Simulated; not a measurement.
# AlCF+ (doublet): one geometry, many settings

Aim: run AlCF+ (doublet) at one geometry under a spread of methods and options, and see what each costs and gives.

Program: an electronic-structure code, Gaussian basis. Level of theory: the settings change from run to run. These are calculated values, not measurements.

30 further runs of the same task are left out: 6 for a known fault of the program, 11 that didn't finish, 13 set aside as unsound or not needed. Runs told in other sessions of the task aren't counted.

**1. What is computed**

The geometry is a PBE0/def2-TZVP stationary point (not a proven minimum) of the parent state, kept for this charge and spin.

3 atoms, charge 1, spin multiplicity 2.

Atoms are counted from 1 here; the program's logs count them from 0.

Bond lengths: C1–Al2 1.936 Å, Al2–F3 1.644 Å. Angles: C1–Al2–F3 180.0°.

**2. MRCISD+Q(relaxed)(3,4)/6-31G**

in.yaml reads:

```yaml
crystal:
  periodic: [false, false, false]
  atoms:
    - {symbol: C, position_ang: [0.000000, 0.000000, 1.838500]}
    - {symbol: Al, position_ang: [0.000000, 0.000000, -0.097400]}
    - {symbol: F, position_ang: [0.000000, 0.000000, -1.741100]}
basis:
  gaussian: {orbitals: 6-31G}
total_charge: 1
magnetization: {spin_polarized: false, initial_magnetization: 1}
hamiltonian: {pseudopotentials: {relativity: scalar}}
correlation: {method: fic_mrcisd_q_relaxed, electrons: valence, active_space: {window: {electrons: 3, orbitals: 4}}}
```

Run with:

```console
$ dft run in.yaml --threads 1 --pin off --events-out ev --progress --plain --max-ram 2393MiB
```

Output:

```text
Functional definition: HF
  name "HF"
  cite "Fock, Z. Phys. 61, 126 (1930) doi:10.1007/BF01340294"
  parent pbe
  exchange = exact_x
  correlation = 0
343 factors; integrals over basis functions are off by at most 1.4e-4 eV
mean field evaluation 1: about -10310.8749 eV, gradient 6.3e1 eV
mean field evaluation 2: about -10310.9690 eV, gradient 6.2e1 eV
mean field evaluation 4: about -10317.5201 eV, gradient 2.2e1 eV
mean field evaluation 8: about -10319.1086 eV, gradient 1.8e0 eV
mean field evaluation 16: about -10319.1291 eV, gradient 2.4e-6 eV
mean field evaluation 32: about -10319.1129 eV, gradient 2.0e0 eV
mean field evaluation 64: about -10317.3147 eV, gradient 1.9e-6 eV
mean field evaluation 96: about -10319.1153 eV, gradient 2.0e0 eV
mean field evaluation 128: about -10316.4810 eV, gradient 1.0e1 eV
mean field -10319.12914777 eV, -379.2210016235 hartree, gradient 2.4e-6 eV, S^2 0.750000; 10 other end points of the search recorded, 0 dependent functions left out
reference -10319.12914777 eV, -379.2210016235 hartree; 14, 13 occupied and 17, 18 virtual orbitals, 343 factors
state -10319.89164980 eV, -379.2490230563 hartree
contracted CI cycle   1: correlation 0.00000000 eV, 0.0000000000 hartree, residual 2.21e1 eV
contracted CI cycle   2: correlation -4.57354685 eV, -0.1680747469 hartree, residual 3.69e0 eV
contracted CI cycle   3: correlation -4.82437466 eV, -0.1772924987 hartree, residual 1.68e0 eV
contracted CI cycle   4: correlation -4.87546906 eV, -0.1791701833 hartree, residual 6.19e-1 eV
contracted CI cycle   5: correlation -4.88343178 eV, -0.1794628079 hartree, residual 2.37e-1 eV
contracted CI cycle   6: correlation -4.88450967 eV, -0.1795024194 hartree, residual 1.14e-1 eV
contracted CI cycle   7: correlation -4.88477283 eV, -0.1795120906 hartree, residual 4.36e-2 eV
contracted CI cycle   8: correlation -4.88481213 eV, -0.1795135348 hartree, residual 1.92e-2 eV
contracted CI cycle   9: correlation -4.88481918 eV, -0.1795137937 hartree, residual 7.90e-3 eV
contracted CI cycle  10: correlation -4.88482026 eV, -0.1795138336 hartree, residual 3.66e-3 eV
contracted CI cycle  11: correlation -4.88482050 eV, -0.1795138424 hartree, residual 1.38e-3 eV
state -10319.89164980 eV, -379.2490230563 hartree; corrected -10325.15367439 eV, -379.4423988935 hartree
Total energy: -10325.15367439 eV, -379.4423988935 hartree
Relativity: scalar
```

Run time: 1.3 s. Hardware: 1 thread of Arm Neoverse V2, shared host.

From the report: 6 determinants; active occupations 1.90, 1.00, 0.08, 0.02.

**3. NEVPT4(SD)(13,7)/6-31G**

in.yaml reads:

```yaml
crystal:
  periodic: [false, false, false]
  atoms:
    - {symbol: C, position_ang: [0.000000, 0.000000, 1.838500]}
    - {symbol: Al, position_ang: [0.000000, 0.000000, -0.097400]}
    - {symbol: F, position_ang: [0.000000, 0.000000, -1.741100]}
basis:
  gaussian: {orbitals: 6-31G}
total_charge: 1
magnetization: {spin_polarized: false, initial_magnetization: 1}
hamiltonian: {pseudopotentials: {relativity: none}}
correlation: {method: fic_nevpt4_sd, electrons: valence, active_space: {window: {electrons: 13, orbitals: 7}}}
accuracy: high
```

Launched as before.

Output:

```text
Functional definition: HF
  name "HF"
  cite "Fock, Z. Phys. 61, 126 (1930) doi:10.1007/BF01340294"
  parent pbe
  exchange = exact_x
  correlation = 0
632 factors; integrals over basis functions are off by at most 3.6e-9 eV
mean field evaluation 1: about -10297.4947 eV, gradient 6.3e1 eV
mean field evaluation 2: about -10297.6030 eV, gradient 6.2e1 eV
mean field evaluation 4: about -10304.1334 eV, gradient 2.2e1 eV
mean field evaluation 8: about -10305.7272 eV, gradient 1.8e0 eV
mean field evaluation 16: about -10305.7481 eV, gradient 1.6e-8 eV
mean field evaluation 32: about -10303.9526 eV, gradient 2.4e-8 eV
mean field evaluation 64: about -10300.3223 eV, gradient 1.3e1 eV
mean field evaluation 96: about -10305.7480 eV, gradient 7.0e-1 eV
mean field evaluation 128: about -10298.0499 eV, gradient 1.7e1 eV
mean field evaluation 160: about -10305.7468 eV, gradient 5.0e-1 eV
mean field -10305.74805123 eV, -378.7292553957 hartree, gradient 2.2e-8 eV, S^2 0.750000; 10 other end points of the search recorded, 0 dependent functions left out
reference -10305.74805123 eV, -378.7292553957 hartree; 14, 13 occupied and 17, 18 virtual orbitals, 632 factors
state -10305.74805123 eV, -378.7292553957 hartree
state -10305.74805123 eV, -378.7292553957 hartree; corrected -10311.33142673 eV, -378.9344406608 hartree
Total energy: -10311.33142673 eV, -378.9344406608 hartree
```

Run time: 1.5 s. Hardware: 1 thread of Arm Neoverse V2, shared host.

From the report: 2 determinants; active occupations 2.00, 2.00, 2.00, 2.00, 2.00, 2.00, 1.00.

**4. CCSD(T) on ROHF/cc-pVDZ**

in.yaml reads:

```yaml
crystal:
  periodic: [false, false, false]
  atoms:
    - {symbol: C, position_ang: [0.000000, 0.000000, 1.838500]}
    - {symbol: Al, position_ang: [0.000000, 0.000000, -0.097400]}
    - {symbol: F, position_ang: [0.000000, 0.000000, -1.741100]}
basis:
  gaussian: {orbitals: cc-pVDZ}
total_charge: 1
magnetization: {spin_polarized: false, initial_magnetization: 1}
correlation: {method: ccsd_t, electrons: outside_noble_gas}
accuracy: high
```

Same command.

Output:

```text
Functional definition: HF
  name "HF"
  cite "Fock, Z. Phys. 61, 126 (1930) doi:10.1007/BF01340294"
  parent pbe
  exchange = exact_x
  correlation = 0
891 factors; integrals over basis functions are off by at most 3.4e-9 eV
mean field evaluation 1: about -10299.5610 eV, gradient 6.3e1 eV
mean field evaluation 2: about -10299.5669 eV, gradient 6.3e1 eV
mean field evaluation 4: about -10306.1911 eV, gradient 2.2e1 eV
mean field evaluation 8: about -10307.8327 eV, gradient 2.0e-1 eV
mean field evaluation 16: about -10299.5604 eV, gradient 6.3e1 eV
mean field evaluation 32: about -10306.1695 eV, gradient 2.6e-8 eV
mean field evaluation 64: about -10300.4891 eV, gradient 5.6e-1 eV
mean field evaluation 96: about -10307.8088 eV, gradient 1.2e0 eV
mean field evaluation 128: about -10299.5962 eV, gradient 3.7e-3 eV
mean field evaluation 160: about -10303.8103 eV, gradient 4.9e0 eV
mean field evaluation 192: about -10300.2875 eV, gradient 1.6e0 eV
mean field evaluation 224: about -10300.4911 eV, gradient 6.8e-4 eV
mean field evaluation 256: about -10306.1492 eV, gradient 8.9e-1 eV
mean field evaluation 288: about -10303.9328 eV, gradient 1.7e-3 eV
mean field evaluation 320: about -10297.9356 eV, gradient 2.2e-2 eV
mean field evaluation 352: about -10298.4814 eV, gradient 2.8e-2 eV
mean field evaluation 384: about -10307.8309 eV, gradient 9.1e-4 eV
mean field evaluation 416: about -10297.5536 eV, gradient 4.2e-2 eV
mean field evaluation 448: about -10303.8871 eV, gradient 2.1e0 eV
mean field -10307.83093809 eV, -378.8058000759 hartree, gradient 2.2e-8 eV, S^2 0.750000; 8 other end points of the search recorded, 0 dependent functions left out
mean field evaluation 480: about -10299.6653 eV, gradient 4.4e1 eV
mean field evaluation 512: about -10307.9202 eV, gradient 4.2e-8 eV
mean field evaluation 544: about -10307.9202 eV, gradient 1.1e-3 eV
mean field evaluation 576: about -10307.9202 eV, gradient 1.2e-4 eV
mean field evaluation 608: about -10308.2132 eV, gradient 2.0e0 eV
mean field evaluation 640: about -10307.4012 eV, gradient 6.0e0 eV
determinant -10307.83093809 eV, -378.8058000759 hartree, with singles and doubles -10316.86979715 eV, -379.1379720197 hartree
determinant -10306.16952399 eV, -378.7447442339 hartree, with singles and doubles -10315.14566097 eV, -379.0746111838 hartree
unrestricted determinant -10308.39835647 eV, -378.8266523167 hartree, S^2 1.5019
7 core orbitals not correlated: weight in the atoms' cores, before any rotation towards them, 1.000 or more for the frozen orbitals, at most 0.000 for the correlated occupied ones
reference -10307.83093809 eV, -378.8058000759 hartree; 7, 6 occupied and 32, 33 virtual orbitals, 891 factors
second order -8.22092795 eV of doubles, -0.05894258 eV of singles
cycle   1  -9.04116374 eV  change   -2.3e-3 eV  update   2.9e-3
cycle   2  -9.04084635 eV  change    3.2e-4 eV  update   2.2e-3
cycle   3  -9.04164366 eV  change   -8.0e-4 eV  update   1.6e-3
cycle   4  -9.04251321 eV  change   -8.7e-4 eV  update   4.3e-4
cycle   5  -9.04329528 eV  change   -7.8e-4 eV  update   2.5e-4
cycle   6  -9.04359171 eV  change   -3.0e-4 eV  update   7.9e-5
cycle   7  -9.04362466 eV  change   -3.3e-5 eV  update   4.0e-5
cycle   8  -9.04358721 eV  change    3.7e-5 eV  update   2.2e-5
cycle   9  -9.04356565 eV  change    2.2e-5 eV  update   8.6e-6
cycle  10  -9.04356081 eV  change    4.8e-6 eV  update   4.0e-6
cycle  11  -9.04356453 eV  change   -3.7e-6 eV  update   1.8e-6
cycle  12  -9.04356519 eV  change   -6.6e-7 eV  update   9.0e-7
cycle  13  -9.04356485 eV  change    3.4e-7 eV  update   5.8e-7
cycle  14  -9.04356444 eV  change    4.1e-7 eV  update   3.2e-7
cycle  15  -9.04356438 eV  change    6.1e-8 eV  update   1.8e-7
cycle  16  -9.04356458 eV  change   -2.0e-7 eV  update   1.2e-7
cycle  17  -9.04356472 eV  change   -1.4e-7 eV  update   8.2e-8
cycle  18  -9.04356482 eV  change   -1.1e-7 eV  update   4.4e-8
cycle  19  -9.04356441 eV  change    4.2e-7 eV  update   8.7e-8
cycle  20  -9.04356440 eV  change    2.6e-9 eV  update   3.4e-8
cycle  21  -9.04356438 eV  change    2.1e-8 eV  update   1.6e-8
cycle  22  -9.04356439 eV  change   -5.3e-9 eV  update   7.9e-9
cycle  23  -9.04356439 eV  change  -3.6e-10 eV  update   3.3e-9
cycle  24  -9.04356439 eV  change  -8.3e-10 eV  update   1.4e-9
perturbative correction -0.22305112 eV, -0.0081969775 hartree
Total energy: -10317.09755360 eV, -379.1463419148 hartree
```

It took 6 s on 1 thread of Arm Neoverse V2, shared host.

From the report: correlation -9.2666 eV; T1 0.023; largest double amplitude 0.10.

**5. BCCD on ROHF/cc-pVDZ**

Changes to in.yaml since step 4:

```diff
@@ -10,3 +10,4 @@
 magnetization: {spin_polarized: false, initial_magnetization: 1}
-correlation: {method: ccsd_t, electrons: outside_noble_gas}
+correlation: {method: bccd, electrons: outside_noble_gas}
 accuracy: high
+output: {forces: true}
```

Same command.

Output:

```text
Functional definition: HF
  name "HF"
  cite "Fock, Z. Phys. 61, 126 (1930) doi:10.1007/BF01340294"
  parent pbe
  exchange = exact_x
  correlation = 0
891 factors; integrals over basis functions are off by at most 3.4e-9 eV
mean field evaluation 1: about -10299.5610 eV, gradient 6.3e1 eV
mean field evaluation 2: about -10299.5669 eV, gradient 6.3e1 eV
mean field evaluation 4: about -10306.1911 eV, gradient 2.2e1 eV
mean field evaluation 8: about -10307.8327 eV, gradient 2.0e-1 eV
mean field evaluation 16: about -10299.5604 eV, gradient 6.3e1 eV
mean field evaluation 32: about -10306.1695 eV, gradient 2.6e-8 eV
mean field evaluation 64: about -10300.4891 eV, gradient 5.6e-1 eV
mean field evaluation 96: about -10307.8088 eV, gradient 1.2e0 eV
mean field evaluation 128: about -10299.5962 eV, gradient 3.7e-3 eV
mean field evaluation 160: about -10303.8103 eV, gradient 4.9e0 eV
mean field evaluation 192: about -10300.2875 eV, gradient 1.6e0 eV
mean field evaluation 224: about -10300.4911 eV, gradient 6.8e-4 eV
mean field evaluation 256: about -10306.1492 eV, gradient 8.9e-1 eV
mean field evaluation 288: about -10303.9328 eV, gradient 1.7e-3 eV
mean field evaluation 320: about -10297.9356 eV, gradient 2.2e-2 eV
mean field evaluation 352: about -10298.4814 eV, gradient 2.8e-2 eV
mean field evaluation 384: about -10307.8309 eV, gradient 9.1e-4 eV
mean field evaluation 416: about -10297.5536 eV, gradient 4.2e-2 eV
mean field evaluation 448: about -10303.8871 eV, gradient 2.1e0 eV
mean field -10307.83093809 eV, -378.8058000759 hartree, gradient 2.2e-8 eV, S^2 0.750000; 8 other end points of the search recorded, 0 dependent functions left out
mean field evaluation 480: about -10299.6653 eV, gradient 4.4e1 eV
mean field evaluation 512: about -10307.9202 eV, gradient 4.2e-8 eV
mean field evaluation 544: about -10307.9202 eV, gradient 1.1e-3 eV
mean field evaluation 576: about -10307.9202 eV, gradient 1.2e-4 eV
mean field evaluation 608: about -10308.2132 eV, gradient 2.0e0 eV
mean field evaluation 640: about -10307.4012 eV, gradient 6.0e0 eV
determinant -10307.83093809 eV, -378.8058000759 hartree, with singles and doubles -10316.86979715 eV, -379.1379720197 hartree
determinant -10306.16952399 eV, -378.7447442339 hartree, with singles and doubles -10315.14566097 eV, -379.0746111838 hartree
unrestricted determinant -10308.39835647 eV, -378.8266523167 hartree, S^2 1.5019
7 core orbitals not correlated: weight in the atoms' cores, before any rotation towards them, 1.000 or more for the frozen orbitals, at most 0.000 for the correlated occupied ones
reference -10307.83093809 eV, -378.8058000759 hartree; 7, 6 occupied and 32, 33 virtual orbitals, 891 factors
second order -8.22092795 eV of doubles, -0.05894258 eV of singles
cycle   1  -9.00896735 eV  change    3.0e-2 eV  update   1.4e-2
cycle   2  -9.00996001 eV  change   -9.9e-4 eV  update   4.6e-3
cycle   3  -9.01244226 eV  change   -2.5e-3 eV  update   2.4e-3
cycle   4  -9.01079601 eV  change    1.6e-3 eV  update   1.3e-3
cycle   5  -9.01199230 eV  change   -1.2e-3 eV  update   7.8e-4
cycle   6  -9.01271139 eV  change   -7.2e-4 eV  update   3.6e-4
cycle   7  -9.01286044 eV  change   -1.5e-4 eV  update   1.5e-4
cycle   8  -9.01291615 eV  change   -5.6e-5 eV  update   6.8e-5
cycle   9  -9.01293827 eV  change   -2.2e-5 eV  update   3.0e-5
cycle  10  -9.01294837 eV  change   -1.0e-5 eV  update   1.7e-5
cycle  11  -9.01294617 eV  change    2.2e-6 eV  update   9.1e-6
cycle  12  -9.01294936 eV  change   -3.2e-6 eV  update   4.2e-6
cycle  13  -9.01294853 eV  change    8.3e-7 eV  update   1.6e-6
cycle  14  -9.01294811 eV  change    4.2e-7 eV  update   6.7e-7
cycle  15  -9.01294797 eV  change    1.5e-7 eV  update   3.0e-7
cycle  16  -9.01294787 eV  change    9.9e-8 eV  update   1.8e-7
cycle  17  -9.01294781 eV  change    5.8e-8 eV  update   1.1e-7
cycle  18  -9.01294785 eV  change   -4.4e-8 eV  update   5.7e-8
cycle  19  -9.01294787 eV  change   -1.7e-8 eV  update   4.2e-8
cycle  20  -9.01294736 eV  change    5.1e-7 eV  update   9.6e-8
cycle  21  -9.01294742 eV  change   -5.9e-8 eV  update   4.2e-8
cycle  22  -9.01294739 eV  change    3.0e-8 eV  update   2.1e-8
cycle  23  -9.01294739 eV  change   -1.7e-9 eV  update   1.1e-8
cycle  24  -9.01294740 eV  change   -3.1e-9 eV  update   5.7e-9
cycle  25  -9.01294740 eV  change   -2.8e-9 eV  update   2.8e-9
cycle  26  -9.01294740 eV  change   -1.0e-9 eV  update   1.6e-9
cycle  27  -9.01294740 eV  change  -1.5e-10 eV  update  8.1e-10
the calculation of the forces begins
Total energy: -10316.84388549 eV, -379.1370197837 hartree
Atom 0 at     0.000000     0.000000     1.838500 Å, force    -0.000000    -0.000000     2.620561 eV/Å
Atom 1 at     0.000000     0.000000    -0.097400 Å, force     0.000000     0.000000    -2.301227 eV/Å
Atom 2 at     0.000000     0.000000    -1.741100 Å, force    -0.000000    -0.000000    -0.319334 eV/Å
Dipole moment:    -0.000000    -0.000000     0.678976 e Å
```

Run time: 14 s. Hardware: 1 thread of Arm Neoverse V2, shared host; peak memory 0.28 GiB.

From the report: correlation -9.0129 eV; largest double amplitude 0.10.

(Part 1 of 2 ends here.)
